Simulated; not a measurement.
**BNH3 (quartet): SPW92, PBE, r2SCAN, PBE0 over a scan of the distance B1–H4 along a hydrogen transfer, cc-pVDZ**

How well do these functionals follow the top wave-function level for BNH3 (quartet) over a scan of the distance B1–H4 along a hydrogen transfer?

Program: an electronic-structure code, Gaussian basis. Level of theory: cc-pVDZ, all electrons in the functionals. These are calculated values, not measurements.

Plan: SPW92, PBE, r2SCAN, PBE0, at 1.110 Å; 1.194 Å; 1.283 Å; 1.372 Å; 1.461 Å; 1.550 Å; 1.640 Å; 1.729 Å; 1.818 Å.

16 further runs of the same task are left out: 4 for a known fault of the program, 10 that didn't finish, 2 set aside as unsound or not needed.

### 1 What is computed

The geometry derives from fragments relaxed apart (PBE0/def2-TZVP) and kept rigid, so it is no stationary point. A hydrogen atom is moved between rigid fragments.

5 atoms, charge 0, spin multiplicity 4.

Atoms are counted from 1 here; the program's logs count them from 0.

Bond lengths: B1–H2 1.193 Å, B1–H3 1.193 Å, B1–H4 1.193 Å. Angles: H2–B1–H3 120.0°, H2–B1–H4 120.0°, H3–B1–H4 120.0°.

No dispersion term is added.

The geometry shown and the zero of energy belong to the point 1.194 Å. The yardstick, UCCSDT(Q), and other wave-function levels (R restricted, U unrestricted, valence and pair active spaces) come from earlier runs.

### 2 SPW92, 1.110 Å

Contents of in.yaml:

```yaml
crystal:
  periodic: [false, false, false]
  atoms:
    - {symbol: B, position_ang: [-1.434800, 0.000000, 0.000000]}
    - {symbol: H, position_ang: [-2.031534, 1.033571, 0.000000]}
    - {symbol: H, position_ang: [-2.031534, -1.033571, 0.000000]}
    - {symbol: H, position_ang: [-0.324800, 0.000000, 0.000000]}
    - {symbol: N, position_ang: [1.423200, 0.000000, 0.000000]}
basis:
  gaussian: {orbitals: cc-pVDZ}
magnetization: {spin_polarized: true, initial_magnetization: 3}
hamiltonian: {xc: {name: SPW92}}
```

On the command line:

```
$ dft run in.yaml --threads 1 --pin off --events-out ev --progress --plain --max-ram 2393MiB
```

Log:

```text
Functional definition: SPW92
  name "SPW92"
  cite "Dirac, Proc. Camb. Phil. Soc. 26, 376 (1930) doi:10.1017/S0305004100016108"
  cite "Slater, Phys. Rev. 81, 385 (1951) doi:10.1103/PhysRev.81.385"
  cite "Perdew & Wang, Phys. Rev. B 45, 13244 (1992) doi:10.1103/PhysRevB.45.13244"
  exchange = slater_x
  correlation = pw_c
526 factors; their error is unknown
mean field evaluation 1: about -2185.2790 eV, gradient 1.3e1 eV
mean field evaluation 2: about -2185.3971 eV, gradient 1.3e1 eV
mean field evaluation 4: about -2186.8241 eV, gradient 4.7e-1 eV
mean field evaluation 8: about -2186.8044 eV, gradient 6.3e-3 eV
mean field -2186.80440868 eV, -80.3635797496 hartree, gradient 2.2e-5 eV, S^2 3.752561; 0 other end points of the search recorded, 0 dependent functions left out
reference -2186.80443198 eV, -80.3635806060 hartree; 9, 6 occupied and 34, 37 virtual orbitals, 526 factors
Total energy: -2186.80443198 eV, -80.3635806060 hartree
```

Run time: 0.33 s. Hardware: 1 thread of Arm Neoverse V2, shared host.

From the report: ⟨S²⟩ of the determinant 3.753 (pure quartet: 3.75).

### 3 SPW92, 1.194 Å

Contents of in.yaml:

```yaml
crystal:
  periodic: [false, false, false]
  atoms:
    - {symbol: B, position_ang: [-1.437822, 0.000000, 0.000000]}
    - {symbol: H, position_ang: [-2.034555, 1.033571, 0.000000]}
    - {symbol: H, position_ang: [-2.034555, -1.033571, 0.000000]}
    - {symbol: H, position_ang: [-0.244357, 0.000000, 0.000000]}
    - {symbol: N, position_ang: [1.420178, 0.000000, 0.000000]}
basis:
  gaussian: {orbitals: cc-pVDZ}
magnetization: {spin_polarized: true, initial_magnetization: 3}
hamiltonian: {xc: {name: SPW92}}
```

Launched as before.

Log, shortened:

```text
Functional definition: SPW92
  name "SPW92"
  cite "Dirac, Proc. Camb. Phil. Soc. 26, 376 (1930) doi:10.1017/S0305004100016108"
  cite "Slater, Phys. Rev. 81, 385 (1951) doi:10.1103/PhysRev.81.385"
  cite "Perdew & Wang, Phys. Rev. B 45, 13244 (1992) doi:10.1103/PhysRevB.45.13244"
[...]
526 factors; their error is unknown
[...]
mean field -2186.95997066 eV, -80.3692965471 hartree, gradient 2.7e-5 eV, S^2 3.752793; 0 other end points of the search recorded, 0 dependent functions left out
reference -2186.95999390 eV, -80.3692974009 hartree; 9, 6 occupied and 34, 37 virtual orbitals, 526 factors
Total energy: -2186.95999390 eV, -80.3692974009 hartree
```

Wall time 0.33 s (1 thread of Arm Neoverse V2, shared host).

From the report: ⟨S²⟩ of the determinant 3.753 (pure quartet: 3.75).

### 4 SPW92, 1.283 Å

Contents of in.yaml:

```yaml
crystal:
  periodic: [false, false, false]
  atoms:
    - {symbol: B, position_ang: [-1.441063, 0.000000, 0.000000]}
    - {symbol: H, position_ang: [-2.037797, 1.033571, 0.000000]}
    - {symbol: H, position_ang: [-2.037797, -1.033571, 0.000000]}
    - {symbol: H, position_ang: [-0.158063, 0.000000, 0.000000]}
    - {symbol: N, position_ang: [1.416937, 0.000000, 0.000000]}
basis:
  gaussian: {orbitals: cc-pVDZ}
magnetization: {spin_polarized: true, initial_magnetization: 3}
hamiltonian: {xc: {name: SPW92}}
```

The command is unchanged.

Log, shortened:

```text
Functional definition: SPW92
  name "SPW92"
  cite "Dirac, Proc. Camb. Phil. Soc. 26, 376 (1930) doi:10.1017/S0305004100016108"
  cite "Slater, Phys. Rev. 81, 385 (1951) doi:10.1103/PhysRev.81.385"
  cite "Perdew & Wang, Phys. Rev. B 45, 13244 (1992) doi:10.1103/PhysRevB.45.13244"
[...]
526 factors; their error is unknown
[...]
mean field -2186.95200594 eV, -80.3690038490 hartree, gradient 3.8e-5 eV, S^2 3.753192; 0 other end points of the search recorded, 0 dependent functions left out
reference -2186.95202912 eV, -80.3690047007 hartree; 9, 6 occupied and 34, 37 virtual orbitals, 526 factors
Total energy: -2186.95202912 eV, -80.3690047007 hartree
```

It took 0.36 s on 1 thread of Arm Neoverse V2, shared host.

From the report: ⟨S²⟩ of the determinant 3.753 (pure quartet: 3.75).

From 1.194 Å: +0.008 eV.

### 5 SPW92, 1.372 Å

Contents of in.yaml:

```yaml
crystal:
  periodic: [false, false, false]
  atoms:
    - {symbol: B, position_ang: [-1.444285, 0.000000, 0.000000]}
    - {symbol: H, position_ang: [-2.041019, 1.033571, 0.000000]}
    - {symbol: H, position_ang: [-2.041019, -1.033571, 0.000000]}
    - {symbol: H, position_ang: [-0.072285, 0.000000, 0.000000]}
    - {symbol: N, position_ang: [1.413715, 0.000000, 0.000000]}
basis:
  gaussian: {orbitals: cc-pVDZ}
magnetization: {spin_polarized: true, initial_magnetization: 3}
hamiltonian: {xc: {name: SPW92}}
```

The command is unchanged.

Log, shortened:

```text
Functional definition: SPW92
  name "SPW92"
  cite "Dirac, Proc. Camb. Phil. Soc. 26, 376 (1930) doi:10.1017/S0305004100016108"
  cite "Slater, Phys. Rev. 81, 385 (1951) doi:10.1103/PhysRev.81.385"
  cite "Perdew & Wang, Phys. Rev. B 45, 13244 (1992) doi:10.1103/PhysRevB.45.13244"
[...]
526 factors; their error is unknown
[...]
mean field -2186.84981514 eV, -80.3652484063 hartree, gradient 4.9e-5 eV, S^2 3.753796; 0 other end points of the search recorded, 0 dependent functions left out
reference -2186.84983828 eV, -80.3652492567 hartree; 9, 6 occupied and 34, 37 virtual orbitals, 526 factors
Total energy: -2186.84983828 eV, -80.3652492567 hartree
```

Run time: 0.33 s. Hardware: 1 thread of Arm Neoverse V2, shared host.

From the report: ⟨S²⟩ of the determinant 3.754 (pure quartet: 3.75).

From 1.194 Å: +0.110 eV.

### 6 SPW92, 1.461 Å

Contents of in.yaml:

```yaml
crystal:
  periodic: [false, false, false]
  atoms:
    - {symbol: B, position_ang: [-1.447507, 0.000000, 0.000000]}
    - {symbol: H, position_ang: [-2.044241, 1.033571, 0.000000]}
    - {symbol: H, position_ang: [-2.044241, -1.033571, 0.000000]}
    - {symbol: H, position_ang: [0.013493, 0.000000, 0.000000]}
    - {symbol: N, position_ang: [1.410493, 0.000000, 0.000000]}
basis:
  gaussian: {orbitals: cc-pVDZ}
magnetization: {spin_polarized: true, initial_magnetization: 3}
hamiltonian: {xc: {name: SPW92}}
```

Launched as before.

Log, shortened:

```text
Functional definition: SPW92
  name "SPW92"
  cite "Dirac, Proc. Camb. Phil. Soc. 26, 376 (1930) doi:10.1017/S0305004100016108"
  cite "Slater, Phys. Rev. 81, 385 (1951) doi:10.1103/PhysRev.81.385"
  cite "Perdew & Wang, Phys. Rev. B 45, 13244 (1992) doi:10.1103/PhysRevB.45.13244"
[...]
526 factors; their error is unknown
[...]
mean field -2186.71900780 eV, -80.3604413252 hartree, gradient 7.4e-6 eV, S^2 3.754549; 3 other end points of the search recorded, 0 dependent functions left out
reference -2186.71903092 eV, -80.3604421748 hartree; 9, 6 occupied and 34, 37 virtual orbitals, 526 factors
Total energy: -2186.71903092 eV, -80.3604421748 hartree
```

Run time: 0.57 s. Hardware: 1 thread of Arm Neoverse V2, shared host.

From the report: ⟨S²⟩ of the determinant 3.755 (pure quartet: 3.75).

From 1.194 Å: +0.241 eV.

### 7 SPW92, 1.550 Å

Contents of in.yaml:

```yaml
crystal:
  periodic: [false, false, false]
  atoms:
    - {symbol: B, position_ang: [-1.450729, 0.000000, 0.000000]}
    - {symbol: H, position_ang: [-2.047463, 1.033571, 0.000000]}
    - {symbol: H, position_ang: [-2.047463, -1.033571, 0.000000]}
    - {symbol: H, position_ang: [0.099271, 0.000000, 0.000000]}
    - {symbol: N, position_ang: [1.407271, 0.000000, 0.000000]}
basis:
  gaussian: {orbitals: cc-pVDZ}
magnetization: {spin_polarized: true, initial_magnetization: 3}
hamiltonian: {xc: {name: SPW92}}
```

The command is unchanged.

Log, shortened:

```text
Functional definition: SPW92
  name "SPW92"
  cite "Dirac, Proc. Camb. Phil. Soc. 26, 376 (1930) doi:10.1017/S0305004100016108"
  cite "Slater, Phys. Rev. 81, 385 (1951) doi:10.1103/PhysRev.81.385"
  cite "Perdew & Wang, Phys. Rev. B 45, 13244 (1992) doi:10.1103/PhysRevB.45.13244"
[...]
526 factors; their error is unknown
[...]
mean field -2186.60337471 eV, -80.3561918877 hartree, gradient 7.8e-6 eV, S^2 3.755189; 3 other end points of the search recorded, 0 dependent functions left out
reference -2186.60339781 eV, -80.3561927365 hartree; 9, 6 occupied and 34, 37 virtual orbitals, 526 factors
Total energy: -2186.60339781 eV, -80.3561927365 hartree
```

Run time: 0.63 s. Hardware: 1 thread of Arm Neoverse V2, shared host.

From the report: ⟨S²⟩ of the determinant 3.755 (pure quartet: 3.75).

From 1.194 Å: +0.357 eV.

### 8 SPW92, 1.640 Å

Contents of in.yaml:

```yaml
crystal:
  periodic: [false, false, false]
  atoms:
    - {symbol: B, position_ang: [-1.453988, 0.000000, 0.000000]}
    - {symbol: H, position_ang: [-2.050721, 1.033571, 0.000000]}
    - {symbol: H, position_ang: [-2.050721, -1.033571, 0.000000]}
    - {symbol: H, position_ang: [0.186012, 0.000000, 0.000000]}
    - {symbol: N, position_ang: [1.404012, 0.000000, 0.000000]}
basis:
  gaussian: {orbitals: cc-pVDZ}
magnetization: {spin_polarized: true, initial_magnetization: 3}
hamiltonian: {xc: {name: SPW92}}
```

Launched as before.

Log, shortened:

```text
Functional definition: SPW92
  name "SPW92"
  cite "Dirac, Proc. Camb. Phil. Soc. 26, 376 (1930) doi:10.1017/S0305004100016108"
  cite "Slater, Phys. Rev. 81, 385 (1951) doi:10.1103/PhysRev.81.385"
  cite "Perdew & Wang, Phys. Rev. B 45, 13244 (1992) doi:10.1103/PhysRevB.45.13244"
[...]
526 factors; their error is unknown
[...]
mean field -2186.51588595 eV, -80.3529767349 hartree, gradient 1.1e-5 eV, S^2 3.755384; 3 other end points of the search recorded, 0 dependent functions left out
reference -2186.51590902 eV, -80.3529775826 hartree; 9, 6 occupied and 34, 37 virtual orbitals, 526 factors
Total energy: -2186.51590902 eV, -80.3529775826 hartree
```

It took 0.6 s on 1 thread of Arm Neoverse V2, shared host.

From the report: ⟨S²⟩ of the determinant 3.755 (pure quartet: 3.75).

From 1.194 Å: +0.444 eV.

### 9 SPW92, 1.729 Å

Contents of in.yaml:

```yaml
crystal:
  periodic: [false, false, false]
  atoms:
    - {symbol: B, position_ang: [-1.457210, 0.000000, 0.000000]}
    - {symbol: H, position_ang: [-2.053943, 1.033571, 0.000000]}
    - {symbol: H, position_ang: [-2.053943, -1.033571, 0.000000]}
    - {symbol: H, position_ang: [0.271790, 0.000000, 0.000000]}
    - {symbol: N, position_ang: [1.400790, 0.000000, 0.000000]}
basis:
  gaussian: {orbitals: cc-pVDZ}
magnetization: {spin_polarized: true, initial_magnetization: 3}
hamiltonian: {xc: {name: SPW92}}
```

Same command.

Log, shortened:

```text
Functional definition: SPW92
  name "SPW92"
  cite "Dirac, Proc. Camb. Phil. Soc. 26, 376 (1930) doi:10.1017/S0305004100016108"
  cite "Slater, Phys. Rev. 81, 385 (1951) doi:10.1103/PhysRev.81.385"
  cite "Perdew & Wang, Phys. Rev. B 45, 13244 (1992) doi:10.1103/PhysRevB.45.13244"
[...]
526 factors; their error is unknown
[...]
mean field -2186.42875942 eV, -80.3497748941 hartree, gradient 1.1e-5 eV, S^2 3.755078; 3 other end points of the search recorded, 0 dependent functions left out
reference -2186.42878246 eV, -80.3497757407 hartree; 9, 6 occupied and 34, 37 virtual orbitals, 526 factors
Total energy: -2186.42878246 eV, -80.3497757407 hartree
```

Run time: 0.6 s. Hardware: 1 thread of Arm Neoverse V2, shared host.

From the report: ⟨S²⟩ of the determinant 3.755 (pure quartet: 3.75).

From 1.194 Å: +0.531 eV.

### 10 SPW92, 1.818 Å

Contents of in.yaml:

```yaml
crystal:
  periodic: [false, false, false]
  atoms:
    - {symbol: B, position_ang: [-1.460432, 0.000000, 0.000000]}
    - {symbol: H, position_ang: [-2.057165, 1.033571, 0.000000]}
    - {symbol: H, position_ang: [-2.057165, -1.033571, 0.000000]}
    - {symbol: H, position_ang: [0.357568, 0.000000, 0.000000]}
    - {symbol: N, position_ang: [1.397568, 0.000000, 0.000000]}
basis:
  gaussian: {orbitals: cc-pVDZ}
magnetization: {spin_polarized: true, initial_magnetization: 3}
hamiltonian: {xc: {name: SPW92}}
```

Launched as before.

Log, shortened:

```text
Functional definition: SPW92
  name "SPW92"
  cite "Dirac, Proc. Camb. Phil. Soc. 26, 376 (1930) doi:10.1017/S0305004100016108"
  cite "Slater, Phys. Rev. 81, 385 (1951) doi:10.1103/PhysRev.81.385"
  cite "Perdew & Wang, Phys. Rev. B 45, 13244 (1992) doi:10.1103/PhysRevB.45.13244"
[...]
526 factors; their error is unknown
[...]
mean field -2186.25551418 eV, -80.3434082489 hartree, gradient 8.5e-6 eV, S^2 3.754544; 3 other end points of the search recorded, 0 dependent functions left out
reference -2186.25553721 eV, -80.3434090954 hartree; 9, 6 occupied and 34, 37 virtual orbitals, 526 factors
Total energy: -2186.25553721 eV, -80.3434090954 hartree
```

Wall time 0.6 s (1 thread of Arm Neoverse V2, shared host).

From the report: ⟨S²⟩ of the determinant 3.755 (pure quartet: 3.75).

From 1.194 Å: +0.704 eV.

### 11 PBE, 1.110 Å

Contents of in.yaml:

```yaml
crystal:
  periodic: [false, false, false]
  atoms:
    - {symbol: B, position_ang: [-1.434800, 0.000000, 0.000000]}
    - {symbol: H, position_ang: [-2.031534, 1.033571, 0.000000]}
    - {symbol: H, position_ang: [-2.031534, -1.033571, 0.000000]}
    - {symbol: H, position_ang: [-0.324800, 0.000000, 0.000000]}
    - {symbol: N, position_ang: [1.423200, 0.000000, 0.000000]}
basis:
  gaussian: {orbitals: cc-pVDZ}
magnetization: {spin_polarized: true, initial_magnetization: 3}
hamiltonian: {xc: {name: PBE}}
output: {orbitals: {seedname: orbitals}}
```

Launched as before.

Log, shortened:

```text
Functional definition: PBE
  name "PBE"
  cite "Perdew, Burke & Ernzerhof, Phys. Rev. Lett. 77, 3865 (1996) doi:10.1103/PhysRevLett.77.3865"
  parent pbe
[...]
526 factors; their error is unknown
[...]
mean field -2205.32068727 eV, -81.0440404372 hartree, gradient 3.3e-5 eV, S^2 3.752229; 0 other end points of the search recorded, 0 dependent functions left out
reference -2205.32071263 eV, -81.0440413690 hartree; 9, 6 occupied and 34, 37 virtual orbitals, 526 factors
Total energy: -2205.32071263 eV, -81.0440413690 hartree
```

Wall time 0.66 s (1 thread of Arm Neoverse V2, shared host).

From the report: ⟨S²⟩ of the determinant 3.752 (pure quartet: 3.75).

### 12 PBE, 1.194 Å

Contents of in.yaml:

```yaml
crystal:
  periodic: [false, false, false]
  atoms:
    - {symbol: B, position_ang: [-1.437822, 0.000000, 0.000000]}
    - {symbol: H, position_ang: [-2.034555, 1.033571, 0.000000]}
    - {symbol: H, position_ang: [-2.034555, -1.033571, 0.000000]}
    - {symbol: H, position_ang: [-0.244357, 0.000000, 0.000000]}
    - {symbol: N, position_ang: [1.420178, 0.000000, 0.000000]}
basis:
  gaussian: {orbitals: cc-pVDZ}
magnetization: {spin_polarized: true, initial_magnetization: 3}
hamiltonian: {xc: {name: PBE}}
output: {orbitals: {seedname: orbitals}}
```

Same command.

Log, shortened:

```text
Functional definition: PBE
  name "PBE"
  cite "Perdew, Burke & Ernzerhof, Phys. Rev. Lett. 77, 3865 (1996) doi:10.1103/PhysRevLett.77.3865"
  parent pbe
[...]
526 factors; their error is unknown
[...]
mean field -2205.44760061 eV, -81.0487044162 hartree, gradient 4.0e-5 eV, S^2 3.752667; 0 other end points of the search recorded, 0 dependent functions left out
reference -2205.44762589 eV, -81.0487053455 hartree; 9, 6 occupied and 34, 37 virtual orbitals, 526 factors
Total energy: -2205.44762589 eV, -81.0487053455 hartree
```

Wall time 0.63 s (1 thread of Arm Neoverse V2, shared host).

From the report: ⟨S²⟩ of the determinant 3.753 (pure quartet: 3.75).

### 13 PBE, 1.283 Å

Contents of in.yaml:

```yaml
crystal:
  periodic: [false, false, false]
  atoms:
    - {symbol: B, position_ang: [-1.441063, 0.000000, 0.000000]}
    - {symbol: H, position_ang: [-2.037797, 1.033571, 0.000000]}
    - {symbol: H, position_ang: [-2.037797, -1.033571, 0.000000]}
    - {symbol: H, position_ang: [-0.158063, 0.000000, 0.000000]}
    - {symbol: N, position_ang: [1.416937, 0.000000, 0.000000]}
basis:
  gaussian: {orbitals: cc-pVDZ}
magnetization: {spin_polarized: true, initial_magnetization: 3}
hamiltonian: {xc: {name: PBE}}
output: {orbitals: {seedname: orbitals}}
```

The command is unchanged.

Log, shortened:

```text
Functional definition: PBE
  name "PBE"
  cite "Perdew, Burke & Ernzerhof, Phys. Rev. Lett. 77, 3865 (1996) doi:10.1103/PhysRevLett.77.3865"
  parent pbe
[...]
526 factors; their error is unknown
[...]
mean field -2205.41368307 eV, -81.0474579697 hartree, gradient 7.5e-6 eV, S^2 3.753451; 0 other end points of the search recorded, 0 dependent functions left out
reference -2205.41370830 eV, -81.0474588971 hartree; 9, 6 occupied and 34, 37 virtual orbitals, 526 factors
Total energy: -2205.41370830 eV, -81.0474588971 hartree
```

Run time: 1.1 s. Hardware: 1 thread of Arm Neoverse V2, shared host.

From the report: ⟨S²⟩ of the determinant 3.753 (pure quartet: 3.75).

From 1.194 Å: +0.034 eV.

### 14 PBE, 1.372 Å

Contents of in.yaml:

```yaml
crystal:
  periodic: [false, false, false]
  atoms:
    - {symbol: B, position_ang: [-1.444285, 0.000000, 0.000000]}
    - {symbol: H, position_ang: [-2.041019, 1.033571, 0.000000]}
    - {symbol: H, position_ang: [-2.041019, -1.033571, 0.000000]}
    - {symbol: H, position_ang: [-0.072285, 0.000000, 0.000000]}
    - {symbol: N, position_ang: [1.413715, 0.000000, 0.000000]}
basis:
  gaussian: {orbitals: cc-pVDZ}
magnetization: {spin_polarized: true, initial_magnetization: 3}
hamiltonian: {xc: {name: PBE}}
output: {orbitals: {seedname: orbitals}}
```

Launched as before.

Log, shortened:

```text
Functional definition: PBE
  name "PBE"
  cite "Perdew, Burke & Ernzerhof, Phys. Rev. Lett. 77, 3865 (1996) doi:10.1103/PhysRevLett.77.3865"
  parent pbe
[...]
526 factors; their error is unknown
[...]
mean field -2205.29426198 eV, -81.0430693258 hartree, gradient 1.4e-5 eV, S^2 3.754621; 0 other end points of the search recorded, 0 dependent functions left out
reference -2205.29428721 eV, -81.0430702529 hartree; 9, 6 occupied and 34, 37 virtual orbitals, 526 factors
Total energy: -2205.29428721 eV, -81.0430702529 hartree
```

Run time: 0.63 s. Hardware: 1 thread of Arm Neoverse V2, shared host.

From the report: ⟨S²⟩ of the determinant 3.755 (pure quartet: 3.75).

From 1.194 Å: +0.153 eV.

### 15 PBE, 1.461 Å

Contents of in.yaml:

```yaml
crystal:
  periodic: [false, false, false]
  atoms:
    - {symbol: B, position_ang: [-1.447507, 0.000000, 0.000000]}
    - {symbol: H, position_ang: [-2.044241, 1.033571, 0.000000]}
    - {symbol: H, position_ang: [-2.044241, -1.033571, 0.000000]}
    - {symbol: H, position_ang: [0.013493, 0.000000, 0.000000]}
    - {symbol: N, position_ang: [1.410493, 0.000000, 0.000000]}
basis:
  gaussian: {orbitals: cc-pVDZ}
magnetization: {spin_polarized: true, initial_magnetization: 3}
hamiltonian: {xc: {name: PBE}}
output: {orbitals: {seedname: orbitals}}
```

Launched as before.

Log, shortened:

```text
Functional definition: PBE
  name "PBE"
  cite "Perdew, Burke & Ernzerhof, Phys. Rev. Lett. 77, 3865 (1996) doi:10.1103/PhysRevLett.77.3865"
  parent pbe
[...]
526 factors; their error is unknown
[...]
mean field -2205.15916683 eV, -81.0381046704 hartree, gradient 1.7e-5 eV, S^2 3.755992; 3 other end points of the search recorded, 0 dependent functions left out
reference -2205.15919211 eV, -81.0381055993 hartree; 9, 6 occupied and 34, 37 virtual orbitals, 526 factors
Total energy: -2205.15919211 eV, -81.0381055993 hartree
```

It took 1.2 s on 1 thread of Arm Neoverse V2, shared host.

From the report: ⟨S²⟩ of the determinant 3.756 (pure quartet: 3.75).

From 1.194 Å: +0.288 eV.

### 16 PBE, 1.550 Å

Contents of in.yaml:

```yaml
crystal:
  periodic: [false, false, false]
  atoms:
    - {symbol: B, position_ang: [-1.450729, 0.000000, 0.000000]}
    - {symbol: H, position_ang: [-2.047463, 1.033571, 0.000000]}
    - {symbol: H, position_ang: [-2.047463, -1.033571, 0.000000]}
    - {symbol: H, position_ang: [0.099271, 0.000000, 0.000000]}
    - {symbol: N, position_ang: [1.407271, 0.000000, 0.000000]}
basis:
  gaussian: {orbitals: cc-pVDZ}
magnetization: {spin_polarized: true, initial_magnetization: 3}
hamiltonian: {xc: {name: PBE}}
output: {orbitals: {seedname: orbitals}}
```

Launched as before.

Log, shortened:

```text
Functional definition: PBE
  name "PBE"
  cite "Perdew, Burke & Ernzerhof, Phys. Rev. Lett. 77, 3865 (1996) doi:10.1103/PhysRevLett.77.3865"
  parent pbe
[...]
526 factors; their error is unknown
[...]
mean field -2205.05586685 eV, -81.0343084660 hartree, gradient 1.6e-5 eV, S^2 3.756994; 3 other end points of the search recorded, 0 dependent functions left out
reference -2205.05589221 eV, -81.0343093982 hartree; 9, 6 occupied and 34, 37 virtual orbitals, 526 factors
Total energy: -2205.05589221 eV, -81.0343093982 hartree
```

It took 1.3 s on 1 thread of Arm Neoverse V2, shared host.

From the report: ⟨S²⟩ of the determinant 3.757 (pure quartet: 3.75).

From 1.194 Å: +0.392 eV.

(Part 1 of 3 ends here.)
